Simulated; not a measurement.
Data sheet: HfCl₄ (DFT)

HfCl4:
```
CELL_PARAMETERS angstrom
      6.12488     0.00000     0.00000
      0.00000     7.13416     0.00000
     -1.97142     0.00000     5.70949
ATOMIC_POSITIONS crystal
  Hf 0.50000 0.66628 0.75000
  Hf 0.50000 0.33372 0.25000
  Cl 0.26685 0.38936 0.50445
  Cl 0.73315 0.61064 0.49555
  Cl 0.73315 0.38936 0.99555
  Cl 0.26685 0.61064 0.00445
  Cl 0.23902 0.12950 0.01234
  Cl 0.76098 0.87050 0.98766
  Cl 0.76098 0.12950 0.48766
  Cl 0.23902 0.87050 0.51234
```

Space group P2/c (No. 13); conventional cell a = 6.1249 Å, b = 7.1342 Å, c = 6.0403 Å, α = 90.00°, β = 109.05°, γ = 90.00°.

Method: DFT-LDA with PAW potentials. Geometry: relaxed at this level of theory. Other levels are named where they apply.

### Cell and energy

```yaml
volume_per_atom: 24.95 Å³
density: 4.26 g/cm³
Formation energy from the elements (no fitted shifts): -1.78 eV/atom
```

### Electronic structure

```yaml
band_gap: 3.66 eV (indirect)
valence_band_maximum: at Γ
conduction_band_minimum: off the standard path, at k = (0.385, 0.000, -0.479) in fractions of the reciprocal vectors
smallest_direct_gap_on_the_standard_path: 3.71 eV
electron_effective_mass: 1.1, 3.4, 3.4 mₑ (principal values)
hole_effective_mass: 0.81, 1.1, 5.7 mₑ (principal values)
```

### Mechanics

```yaml
Bulk modulus (Birch–Murnaghan fit): 144 kbar
Pressure derivative B′: 10.1
```

### Dielectric response

```yaml
Electronic dielectric constant ε∞ (DFPT): 3.44 (xx), 3.62 (yy), 3.89 (zz)
Static dielectric constant ε0 (ions relaxed, cell fixed): 4.55 (xx), 5.12 (yy), 9.00 (zz)
Born charges (a third of the trace): Hf +4.03, Cl -1.08 to -0.93 e
```

### Phonons

```yaml
Highest zone-centre frequency (without LO–TO term): 390 cm^-1
zone_centre_stability: no imaginary mode at Γ
dynamical_stability_on_the_path: stable (no imaginary branch)
zero_point_energy: 32.0 meV/atom
Vibrational entropy at 300 K: 37.2 J/(K·mol of atoms)
```

Measured values beside these (the calculation is for a static lattice, so differences also hold thermal and zero-point effects unless the basis says static lattice):

| quantity | measured | LDA | basis and source |
|---|---|---|---|
| ΔH_f (eV/atom) | -2.05 | -1.78 | room temperature; 298 K; as given in Amanda Wang, Ryan Kingsbury, Matthew McDermott et al., Scientific Reports (2021), doi:10.1038/s41598-021-94550-5 |

The workflow started from a Materials Project entry (that database holds measured and hypothetical structures alike); the Crystallography Open Database files this formula in space group No. 13, but the cells were not matched. Whether it is the stable phase at ambient conditions was not checked. The cell was relaxed with LDA under the symmetry of its start. The run is not spin-polarised. A crystal of weakly bound chains computed without a dispersion correction: the cell and the soft elastic constants depend strongly on that. The references are the lowest solids computed at this level, not always the standard phases (solids in place of the gases). Scalar-relativistic: spin–orbit coupling is off unless named, which matters more the heavier the elements.

Potentials: the later of the program's two PAW sets.
